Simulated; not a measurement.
# SiPHS (triplet): relaxing a cheap start

Where does this start of SiPHS (triplet) end when it is relaxed?

Method: UKS PBE0/def2-TZVP; program: unnamed code, Gaussian basis.

### 1 Where the work starts

4 atoms, charge 0, spin multiplicity 3.

Atoms are counted from 1 here; the program's logs count them from 0.

Bond lengths: S1–P2 1.958 Å, P2–Si3 2.211 Å, Si3–H4 1.489 Å. Angles: S1–P2–Si3 111.4°, P2–Si3–H4 96.4°.

The start was built by rule and, where that kept it together, relaxed with GFN2-xTB. Sticks and bond lists go by distance. 

### 2 Relaxation

Contents of in.yaml:

```yaml
crystal:
  periodic: [false, false, false]
  atoms:
    - {symbol: S, position_ang: [-1.616029, -0.447103, -0.003585]}
    - {symbol: P, position_ang: [-0.075541, 0.761254, 0.005440]}
    - {symbol: Si, position_ang: [1.830599, -0.358998, -0.002144]}
    - {symbol: H, position_ang: [2.722842, 0.833473, 0.006614]}
basis:
  gaussian: {orbitals: def2-TZVP}
magnetization: {spin_polarized: true, initial_magnetization: 2}
hamiltonian: {xc: pbe0}
relax: {f_tol: 0.004, max_steps: 80}
```

The run is started by

```console
dft run in.yaml --threads 1 --pin off --events-out ev --progress --plain --max-ram 2176MiB
```

Output (excerpt; [...] marks lines left out):

```text
Functional definition: PBE0
  name "PBE0"
  cite "Adamo & Barone, J. Chem. Phys. 110, 6158 (1999) doi:10.1063/1.478522"
  cite "Perdew, Burke & Ernzerhof, Phys. Rev. Lett. 77, 3865 (1996) doi:10.1103/PhysRevLett.77.3865"
  parent pbe
[...]
865 factors; their error is unknown
[...]
mean field -28006.41903100 eV, -1029.2169159568 hartree, gradient 3.9e-5 eV, S^2 2.017255; 3 other end points of the search recorded, 0 dependent functions left out
[...]
reference -28006.41905591 eV, -1029.2169168722 hartree; 24, 22 occupied and 93, 95 virtual orbitals, 865 factors
relax step   1: F+E_penalty+E_count = -28006.41903100 eV  Δ(F+E_penalty+E_count) = +0.000e0 eV  max|allowed force component| = 5.995e-1 eV/Å  Δτ_max = 0.0000 Å  (68 SCF iters, accepted)
[...]
relax step   5: F+E_penalty+E_count = -28006.47716554 eV  Δ(F+E_penalty+E_count) = -1.785e-4 eV  max|allowed force component| = 2.149e-2 eV/Å  Δτ_max = 0.0023 Å  (36 SCF iters, accepted)
[...]
relax step   6: F+E_penalty+E_count = -28006.47719308 eV  Δ(F+E_penalty+E_count) = -2.755e-5 eV  max|allowed force component| = 1.219e-3 eV/Å  Δτ_max = 0.0013 Å  (35 SCF iters, accepted)
865 factors; their error is unknown
[...]
mean field -28006.47719308 eV, -1029.2190533737 hartree, gradient 3.5e-5 eV, S^2 2.016348; 4 other end points of the search recorded, 0 dependent functions left out
[...]
reference -28006.47721776 eV, -1029.2190542806 hartree; 24, 22 occupied and 93, 95 virtual orbitals, 865 factors
Total energy: -28006.47721776 eV, -1029.2190542806 hartree
Atom 0 at    -1.677762    -0.354299    -0.002934 Å, force    -0.000197     0.000549     0.000004 eV/Å
Atom 1 at    -0.031048     0.645341     0.004619 Å, force    -0.001082    -0.000491    -0.000004 eV/Å
Atom 2 at     1.916526    -0.417083    -0.002540 Å, force     0.001219     0.000029     0.000000 eV/Å
Atom 3 at     2.654155     0.914667     0.007180 Å, force     0.000060    -0.000086    -0.000001 eV/Å
Dipole moment:     0.254638     0.018024     0.000189 e Å
```

Wall time 45 s (1 thread of Arm Neoverse V1, shared host); peak memory 0.27 GiB.

Energy and force along the way: (the energy doesn't fall at every step)

```tsv
step	energy from step 1 (eV)	largest force component (eV/Å)
1	0.0000	0.5995
2	-0.0471	0.2934
3	-0.0457	0.3608
4	-0.0580	0.0658
5	-0.0581	0.0215
6	-0.0582	0.0012
```

Bond lengths before and after, largest changes first:

```tsv
bond	before (Å)	after (Å)	change (Å)
Si3–H4	1.489	1.522	+0.033
S1–P2	1.958	1.926	-0.031
P2–Si3	2.211	2.219	+0.008
```

Mulliken charges at the end point, from the report:

```tsv
atom	value (e)
S1	-0.16
P2	0.09
Si3	0.07
H4	0.00
```

At the end: Bond lengths: S1–P2 1.926 Å, P2–Si3 2.219 Å, Si3–H4 1.522 Å. Angles: S1–P2–Si3 120.1°, P2–Si3–H4 90.4°.

### 3 What came out

| quantity | value |
| --- | --- |
| steps | 6 |
| energy gained | 0.058 eV |
| shift from the start (rms) | 0.112 Å |
| total energy | -28006.4772 eV |
| dipole moment | 1.23 D |
| ⟨S²⟩ | 2.016 |

What this shows: The bonds of the start are those of the end. Si3–H4 went from 1.489 to 1.522 Å. No vibrations were run, so this is a stationary point, not a proven minimum, and this spin need not be the ground state's.
